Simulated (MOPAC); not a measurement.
# C2H2F2 (vinylidene fluoride): PM7-

What is the adiabatic ionisation energy of C2H2F2 (vinylidene fluoride) at PM7-? 

The results are computed with MOPAC 23.2.5.

19 further runs of the same task are left out: 19 set aside as unsound or not needed.

**The experiment to reproduce.**

From NIST CCCBDB, for the gas: dipole moment 1.38 D.

How close the calculation comes is told below.

### 1 Starting point

The species is C2H2F2 (6 atoms), meant as a singlet with charge 0. As SMILES, `C=C(F)F`. All atoms were displaced at random from a relaxed shape. The run starts from this shape.

Bond lengths: C1–C2 1.316 Å, C2–F3 1.300 Å, C2–F4 1.323 Å, C1–H5 1.061 Å, C1–H6 1.081 Å. Angles: C1–C2–F3 126.5°, C1–C2–F4 125.3°, F3–C2–F4 108.2°, C2–C1–H5 120.4°, C2–C1–H6 118.9°, H5–C1–H6 120.5°.

### 2 A structure relaxation at PM7-

input.mop reads:

```
PM7- MULLIK GRADIENTS CYCLES=300 GNORM=0.05 DISP AUX(PRECISION=6) THREADS=1
optimise of C2H2F2

C     -0.096836     0.489353    -0.537391
C      0.098777    -0.388836     0.423263
F     -0.441852    -0.374289     1.604876
F      0.921504    -1.422316     0.359259
H      0.384996     0.374403    -1.476152
H     -0.814678     1.282530    -0.382551
```

Command:

```sh
$ mopac input.mop
```

input.out:

```text
MOPAC v23.2.5
PM7- CALCULATION RESULTS
[...]
 *  GNORM      - EXIT WHEN GRADIENT NORM DROPS BELOW 0.050
[...]
           Empirical Formula: C2 H2 F2  =     6 atoms
      MOLECULAR POINT GROUP   :   C2v
[...]
 CYCLE:     1 TIME:   0.000 TIME LEFT:  2.00D  GRAD.:   122.422 HEAT: -82.31973
[...]
 CYCLE:    22 TIME:   0.000 TIME LEFT:  2.00D  GRAD.:     0.040 HEAT: -84.26327
[...]
     SCF FIELD WAS ACHIEVED
[...]
                              SUM =        -84.26661 KCAL/MOL = FINAL HEAT OF FORMATION
          TOTAL ENERGY            =      -1203.54592 EV
          ELECTRONIC ENERGY       =      -2705.38447 EV
          CORE-CORE REPULSION     =       1501.83855 EV
          COSMO AREA              =         87.52 SQUARE ANGSTROMS
          COSMO VOLUME            =         69.27 CUBIC ANGSTROMS
          GRADIENT NORM           =          0.03973          =       0.01622 PER ATOM
          IONIZATION POTENTIAL    =         11.059415 EV
          HOMO LUMO ENERGIES (EV) =        -11.059  0.161
          NO. OF FILLED LEVELS    =         12
          MOLECULAR WEIGHT        =         64.0346         POINT GROUP:  C2v
[...]
                             CARTESIAN COORDINATES
   1    C       -0.111120789     0.489111311    -0.547896361
   2    C        0.109552651    -0.389157623     0.422662632
   3    F       -0.433375821    -0.396075391     1.617845700
   4    F        0.913896274    -1.425729181     0.380582132
   5    H        0.367037013     0.442929368    -1.515376607
   6    H       -0.788375664     1.325354684    -0.453874283
           Empirical Formula: C2 H2 F2  =     6 atoms
      MOLECULAR POINT GROUP   :   C2v
[...]
              NET ATOMIC CHARGES AND DIPOLE CONTRIBUTIONS
  ATOM NO.   TYPE          CHARGE      No. of ELECS.   s-Pop       p-Pop
    1          C          -0.447301        4.4473     1.08250     3.36480
    2          C           0.381511        3.6185     1.12416     2.49433
    3          F          -0.157906        7.1579     1.96558     5.19233
    4          F          -0.157830        7.1578     1.96558     5.19225
    5          H           0.190759        0.8092     0.80924
    6          H           0.190766        0.8092     0.80923
 DIPOLE           X         Y         Z       TOTAL
 POINT-CHG.    -0.311     1.238    -1.368     1.871
 HYBRID         0.081    -0.322     0.356     0.486
 SUM           -0.230     0.916    -1.013     1.384
[...]
 * JOB ENDED NORMALLY *
[...]
```

Run time: 0.06 s. Hardware: 1 thread of Arm Neoverse N1, shared host.

Steps, from the record of the run:

```tsv
step	energy from the first frame kept (eV)	largest force (eV/Å)
0	0.0000	3.9570
1	-0.0193	1.1738
2	-0.0350	0.8483
3	-0.0492	0.6049
4	-0.0639	0.4821
5	-0.0725	1.0164
6	-0.0800	0.7946
7	-0.0826	0.3842
8	-0.0834	0.2184
9	-0.0841	0.0511
10	-0.0841	0.0169
11	-0.0842	0.0176
12	-0.0842	0.0257
13	-0.0842	0.0192
14	-0.0843	0.0130
15	-0.0843	0.0096
16	-0.0843	0.0052
17	-0.0843	0.0018
18	-0.0843	0.0012
19	-0.0843	0.0012
20	-0.0843	0.0014
21	-0.0843	0.0012
```

After the run. Bond lengths: C1–C2 1.327 Å, C2–F3 1.313 Å, C2–F4 1.313 Å, C1–H5 1.080 Å, C1–H6 1.080 Å. Angles: C1–C2–F3 126.9°, C1–C2–F4 126.9°, F3–C2–F4 106.2°, C2–C1–H5 123.6°, C2–C1–H6 123.6°, H5–C1–H6 112.9°.

### 3 The doublet cation: a geometry optimisation at PM7-

c2h2f2.mop reads:

```
CHARGE=1 GNORM=0.05 DISP UHF CYCLES=300 PM7- AUX(PRECISION=9) THREADS=1
C2H2F2, PM7-

C     -0.111121 +1     0.489111 +1    -0.547896 +1
C      0.109553 +1    -0.389158 +1     0.422663 +1
F     -0.433376 +1    -0.396075 +1     1.617846 +1
F      0.913896 +1    -1.425729 +1     0.380582 +1
H      0.367037 +1     0.442929 +1    -1.515377 +1
H     -0.788376 +1     1.325355 +1    -0.453874 +1
```

Command:

```sh
$ mopac c2h2f2.mop
```

c2h2f2.out:

```text
MOPAC v23.2.5
PM7- CALCULATION RESULTS
[...]
 *  GNORM      - EXIT WHEN GRADIENT NORM DROPS BELOW 0.050
[...]
           Empirical Formula: C2 H2 F2  =     6 atoms
      MOLECULAR POINT GROUP   :   C2v
[...]
 CYCLE:     1 TIME:   0.008 TIME LEFT:  2.00D  GRAD.:   219.419 HEAT:  164.2253
[...]
 CYCLE:    13 TIME:   0.000 TIME LEFT:  2.00D  GRAD.:     0.044 HEAT:  157.2102
[...]
     SCF FIELD WAS ACHIEVED
[...]
                              SUM =        157.21021 KCAL/MOL = FINAL HEAT OF FORMATION
          TOTAL ENERGY            =      -1193.07450 EV
          ELECTRONIC ENERGY       =      -2685.79927 EV
          CORE-CORE REPULSION     =       1492.72478 EV
          COSMO AREA              =         87.92 SQUARE ANGSTROMS
          COSMO VOLUME            =         69.76 CUBIC ANGSTROMS
          GRADIENT NORM           =          0.04381          =       0.01788 PER ATOM
          IONIZATION POTENTIAL    =         18.424923 EV
          ALPHA SOMO LUMO (EV)    =        -18.425 -8.015
          BETA  SOMO LUMO (EV)    =        -21.341 -9.867
          NO. OF ALPHA ELECTRONS  =         12
          NO. OF BETA  ELECTRONS  =         11
          MOLECULAR WEIGHT        =         64.0346         POINT GROUP:  C2v
[...]
                             CARTESIAN COORDINATES
   1    C       -0.117683821     0.515095859    -0.576716086
   2    C        0.118442733    -0.424558479     0.461731867
   3    F       -0.437041867    -0.394739701     1.620458542
   4    F        0.917742939    -1.427688346     0.378796783
   5    H        0.378560500     0.441893741    -1.555365527
   6    H       -0.808718328     1.361603094    -0.452857000
           Empirical Formula: C2 H2 F2  =     6 atoms
      MOLECULAR POINT GROUP   :   C2v
[...]
              NET ATOMIC CHARGES AND DIPOLE CONTRIBUTIONS
  ATOM NO.   TYPE          CHARGE      No. of ELECS.   s-Pop       p-Pop
    1          C          -0.063968        4.0640     1.18138     2.88258
    2          C           0.576368        3.4236     1.20720     2.21643
    3          F           0.000674        6.9993     1.96623     5.03309
    4          F           0.000789        6.9992     1.96623     5.03298
    5          H           0.243066        0.7569     0.75693
    6          H           0.243071        0.7569     0.75693
 DIPOLE           X         Y         Z       TOTAL
 POINT-CHG.    -0.789     3.144    -3.476     4.753
 HYBRID         0.096    -0.383     0.424     0.579
 SUM           -0.693     2.761    -3.052     4.174
[...]
                    (S**2)  =    0.751613
[...]
 * JOB ENDED NORMALLY *
[...]
```

Wall time 0.06 s (1 thread of Arm Neoverse N1, shared host).

Step by step:

```tsv
step	energy from the first frame kept (eV)	largest force (eV/Å)
0	0.0000	7.8271
1	-0.1612	4.0496
2	-0.2726	1.4130
3	-0.2925	1.2802
4	-0.3007	0.4870
5	-0.3036	0.1736
6	-0.3041	0.0674
7	-0.3041	0.0787
8	-0.3042	0.0214
9	-0.3042	0.0049
10	-0.3042	0.0023
11	-0.3042	0.0016
12	-0.3042	0.0012
```

After the run. Bond lengths: C1–C2 1.420 Å, C2–F3 1.285 Å, C2–F4 1.285 Å, C1–H5 1.100 Å, C1–H6 1.100 Å. Angles: C1–C2–F3 124.9°, C1–C2–F4 124.9°, F3–C2–F4 110.2°, C2–C1–H5 122.1°, C2–C1–H6 122.1°, H5–C1–H6 115.8°.

### 4 Outcome

At PM7-:

| quantity | value |
| --- | --- |
| run 1, PM7-: total energy at the end | -44.22950 Eh |
| run 1, PM7-: dipole moment | 1.38 D |
| run 1, PM7-: HOMO energy | -11.06 eV |
| run 1, PM7-: LUMO energy | 0.16 eV |
| run 1, PM7-: HOMO–LUMO gap | 11.22 eV |
| run 1, PM7-: heat of formation | -84.3 kcal/mol |
| doublet cation: total energy at the end | -43.84468 Eh |
| doublet cation: HOMO energy (over α and β) | -18.43 eV |
| doublet cation: LUMO energy (over α and β) | -9.87 eV |
| doublet cation: heat of formation | 157.2 kcal/mol |
| doublet cation: ⟨S²⟩ | 0.752 |
| adiabatic ionisation energy (to the doublet cation, no zero-point term) | 10.471 eV |

The adiabatic ionisation energy (to the doublet cation, no zero-point term) is 10.47 eV (241 kcal/mol). The optimisation (run 1, PM7-) took 21 steps and changed the energy by -0.084 eV. The measured dipole moment is 1.38 D (NIST CCCBDB); the computed value is within 0.01 D. The optimisation (doublet cation) took 12 steps and changed the energy by -0.304 eV.
